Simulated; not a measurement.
# AlBSi (quintet): one geometry, many settings, part 2 of 2

Gaussian basis; the settings change from run to run. Earlier steps stand in the parts before.

### 8 CCSDT on ROHF/cc-pVDZ

The input, in.yaml:

```yaml
crystal:
  periodic: [false, false, false]
  atoms:
    - {symbol: B, position_ang: [0.000000, 0.000000, -2.147800]}
    - {symbol: Al, position_ang: [0.000000, 0.000000, -0.109600]}
    - {symbol: Si, position_ang: [0.000000, 0.000000, 2.257400]}
basis:
  gaussian: {orbitals: cc-pVDZ}
magnetization: {spin_polarized: false, initial_magnetization: 4}
correlation: {method: ccsdt, electrons: valence}
accuracy: high
scf: {lower_state_search: off}
```

On the command line:

```bash
dft run in.yaml --threads 1 --pin off --events-out ev --progress --plain --max-ram 2393MiB
```

The program printed (excerpt; [...] marks lines left out):

```text
Functional definition: HF
  name "HF"
  cite "Fock, Z. Phys. 61, 126 (1930) doi:10.1007/BF01340294"
  parent pbe
[...]
984 factors; integrals over basis functions are off by at most 3.2e-9 eV
[...]
mean field -15111.40669268 eV, -555.3339530767 hartree, gradient 4.7e-8 eV, S^2 6.000000; 0 other end points of the search recorded, 0 dependent functions left out
11 core orbitals not correlated: weight in the atoms' cores, before any rotation towards them, 1.000 or more for the frozen orbitals, at most 0.000 for the correlated occupied ones
reference -15111.40669268 eV, -555.3339530767 hartree; 7, 3 occupied and 32, 36 virtual orbitals, 984 factors
second order -3.94458042 eV of doubles, -0.08042316 eV of singles
cycle   1  -4.74899122 eV  change   -7.2e-1 eV  update   1.1e-1
[...]
cycle  44  -5.57530580 eV  change  -6.8e-10 eV  update  3.2e-10
Total energy: -15116.98199848 eV, -555.5388417857 hartree
Checks for a lower state left out: stability, starts, cluster_reference, orbital_swaps, neighbouring_geometries, increment
```

Wall time 11 s (1 thread of AMD EPYC 9R45, shared host); peak memory 0.26 GiB.

From the report: correlation -5.5753 eV; T1 0.068; largest double amplitude 0.13.

### 9 BCCD/cc-pVDZ

The input, in.yaml:

```yaml
crystal:
  periodic: [false, false, false]
  atoms:
    - {symbol: B, position_ang: [0.000000, 0.000000, -2.147800]}
    - {symbol: Al, position_ang: [0.000000, 0.000000, -0.109600]}
    - {symbol: Si, position_ang: [0.000000, 0.000000, 2.257400]}
basis:
  gaussian: {orbitals: cc-pVDZ}
magnetization: {spin_polarized: true, initial_magnetization: 4}
hamiltonian: {xc: {name: PBE}}
correlation: {method: bccd, electrons: valence}
output: {forces: true}
```

The command is unchanged.

The program printed (excerpt; [...] marks lines left out):

```text
Functional definition: PBE
  name "PBE"
  cite "Perdew, Burke & Ernzerhof, Phys. Rev. Lett. 77, 3865 (1996) doi:10.1103/PhysRevLett.77.3865"
  parent pbe
[...]
500 factors; integrals over basis functions are off by at most 8.6e-4 eV
[...]
mean field -15135.17460349 eV, -556.2074076886 hartree, gradient 8.0e-6 eV, S^2 6.003806; 11 other end points of the search recorded, 0 dependent functions left out
11 core orbitals not correlated: weight in the atoms' cores, before any rotation towards them, 1.000 or more for the frozen orbitals, at most 0.000 for the correlated occupied ones
reference -15110.56252950 eV, -555.3029306520 hartree; 7, 3 occupied and 32, 36 virtual orbitals, 500 factors
second order -4.80032323 eV of doubles, -0.40608950 eV of singles
cycle   1  -5.47455197 eV  change   -5.8e-1 eV  update   1.1e-1
[...]
cycle  21  -5.86759123 eV  change   -5.8e-8 eV  update   2.3e-7
WARN: these amplitudes may be one of several solutions (largest doubles amplitude 0.09, level shift 1.06 eV)
[...]
Total energy: -15116.43012073 eV, -555.5185606526 hartree
Atom 0 at     0.000000     0.000000    -2.147800 Å, force    -0.000000    -0.000000    -1.058527 eV/Å
Atom 1 at     0.000000     0.000000    -0.109600 Å, force     0.000000    -0.000000     0.605872 eV/Å
Atom 2 at     0.000000     0.000000     2.257400 Å, force     0.000000    -0.000000     0.452655 eV/Å
Dipole moment:     0.000000     0.000000    -0.115261 e Å
```

Wall time 8.5 s (1 thread of AMD EPYC 9R45, shared host).

From the report: ⟨S²⟩ of the determinant 6.004 (pure quintet: 6.00); correlation -5.8676 eV; largest double amplitude 0.09. The report flags that the cluster equations may have other roots.

### 10 CISD/cc-pVDZ

The input, in.yaml:

```yaml
crystal:
  periodic: [false, false, false]
  atoms:
    - {symbol: B, position_ang: [0.000000, 0.000000, -2.147800]}
    - {symbol: Al, position_ang: [0.000000, 0.000000, -0.109600]}
    - {symbol: Si, position_ang: [0.000000, 0.000000, 2.257400]}
basis:
  gaussian: {orbitals: cc-pVDZ}
magnetization: {spin_polarized: false, initial_magnetization: 4}
correlation: {active_space: {ras: {orbitals: [3, 4, 32], electrons: 10, max_holes: 2, max_particles: 2}, fixed_orbitals: true}}
output: {forces: true}
```

Launched as before.

The program printed (excerpt; [...] marks lines left out):

```text
Functional definition: HF
  name "HF"
  cite "Fock, Z. Phys. 61, 126 (1930) doi:10.1007/BF01340294"
  parent pbe
[...]
500 factors; integrals over basis functions are off by at most 8.6e-4 eV
[...]
mean field -15111.40666145 eV, -555.3339519290 hartree, gradient 9.8e-6 eV, S^2 6.000000; 18 other end points of the search recorded, 0 dependent functions left out
reference -15111.40666145 eV, -555.3339519290 hartree; 18, 14 occupied and 32, 36 virtual orbitals, 500 factors
state -15116.15135336 eV, -555.5083161404 hartree
[...]
Total energy: -15116.15135336 eV, -555.5083161404 hartree
Atom 0 at     0.000000     0.000000    -2.147800 Å, force    -0.000000    -0.000000    -0.958873 eV/Å
Atom 1 at     0.000000     0.000000    -0.109600 Å, force     0.000000     0.000000     0.651698 eV/Å
Atom 2 at     0.000000     0.000000     2.257400 Å, force     0.000000     0.000000     0.307175 eV/Å
Dipole moment:    -0.000000     0.000000    -0.162454 e Å
```

Run time: 13 s. Hardware: 1 thread of AMD EPYC 9R45, shared host.

From the report: 63,891 determinants.

### 11 The runs in one table

 † marks a result that the program doubts.

```tsv
level	correlated	functions	energy (eV)	time
NEVPT2(4,7)/def2-SVP (lowest root of an average, beside a point charge)	valence	50	-15110.2297	3.6 s
CASSCF(6,5)/def2-SVP (beside a point charge)		50	-15106.0256	4.6 s
MRCISD+Q(10,7)/STO-3G (mean of several states) †	outside noble gas	23	-14932.7860	1.6 s
NEVPT4(SD)(6,6)/6-31G (mean of several states)	valence	35	-15112.3738	2.3 s
NEVPT2(6,7)/6-31G (mean of several states)	outside noble gas	35	-15111.8636	2.4 s
CCSD(T) on UHF/6-31G	outside noble gas	35	-15112.8465	3.5 s
CCSDT on ROHF/cc-pVDZ	valence	50	-15116.9820	11 s
BCCD/cc-pVDZ (on PBE orbitals) †	valence	50	-15116.4301	8.5 s
CISD/cc-pVDZ	valence	50	-15116.1514	13 s
```

### 12 Outcome

This closing draws on all 2 parts.

| quantity | value |
| --- | --- |
| runs | 9 |
| quickest | MRCISD+Q(10,7)/STO-3G (mean of several states) †, 1.6 s |
| slowest | CISD/cc-pVDZ, 13 s |

Total energies in different bases, with other cores or another treatment of relativity can't be set against each other. CISD/cc-pVDZ took 8 times as long as MRCISD+Q(10,7)/STO-3G (mean of several states) †; the jobs differ in more than the method.
